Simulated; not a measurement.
In LDA (plane waves, PAW), Cr in the bcc (W type) structure (Im-3m) relaxes to a = 2.788 Å.

Electronic character: metallic (no gap). The magnetic state found is non-magnetic (starting moments vanished).

Measured, for comparison: a (Å) 2.877 [static lattice; 0 K; as given in H. Levämäki, M. P. J. Punkkinen, K. Kokko et al., Physical Review B (2014), arXiv:1402.3671] against 2.788. The calculation is for a static lattice.

Symmetry was held in the LDA relaxation. The workflow began spin-polarised and lost its moments. Textbook magnetic order: a spin-density-wave antiferromagnet.

Potentials: the later of the program's two PAW sets.
